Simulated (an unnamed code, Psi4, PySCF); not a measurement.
Molecule: lithium hydride, LiH (charge 0, singlet). SMILES: [LiH]
Geometry: optimised at B3LYP-D3(BJ)/def2-TZVP (unnamed code).

M06-2X/6-31G* (5d) beside other levels, property by property. Set-up: UHF or UKS for open shells; six Cartesian d functions in 6-31G* and its kin unless marked 5d; atomisation electronic, to ground-state atoms; non-relativistic; 6-311+G** with 5d; no spin-orbit coupling; frozen cores in correlated levels. Basis-set limits of correlation are two-point, X^-3; Hartree-Fock from the larger set. First-principles rows: single points at B3LYP-D3(BJ) geometries (unnamed code), with unscaled harmonic terms from B3LYP/6-31G* at its own minima, enthalpies of formation by atomisation with measured atoms.

Measured values: G2/97 table in ASE (Curtiss et al.); they hold spin-orbit and core effects, anharmonicity. Coupled cluster (unnamed code) is a level with limits of its own, used here on species with T1 under 0.025 (0.045 for open shells) and stable references: CCSD(T)/CBS(def2-TZVPPD,def2-QZVPPD).

| property | M06-2X/6-31G* (5d) (PySCF) | HF/6-31G* (unnamed code) | B3LYP/6-311+G** (unnamed code) | wB97X-D/6-31G* (Psi4) | to compare with |
|---|---|---|---|---|---|
| atomisation energy (kcal/mol) | 55.2 | 32.0 | 58.2 | 54.9 | 57.6 coupled cluster |
| H-Li bond dissociation enthalpy at 298 K, to Li atom + H atom (kcal/mol) | 54.1 | 30.9 | 57.1 | 53.8 | 56.5 coupled cluster |
| enthalpy of formation at 298 K (kcal/mol) | 36.1 | 59.3 | 33.1 | 36.4 | 33.3 measured |

As the rows show:
- atomisation energy: M06-2X/6-31G* (5d) lies 2.4 kcal/mol below coupled cluster.
- H-Li bond dissociation enthalpy at 298 K, to Li atom + H atom: M06-2X/6-31G* (5d) lies 2.4 kcal/mol below coupled cluster.
- enthalpy of formation at 298 K: M06-2X/6-31G* (5d) lies 2.8 kcal/mol above the measured value.

The properties are those with a value to compare with, at most eight drawn at random. No case is left out for the size of its miss. Left out are saddle points of the reference geometry, anions that the best level run finds unbound, excited spin states, species near biochemistry, cases with under five habitual levels, runs that failed or whose electronic state is in doubt, and table entries that another table contradicts.
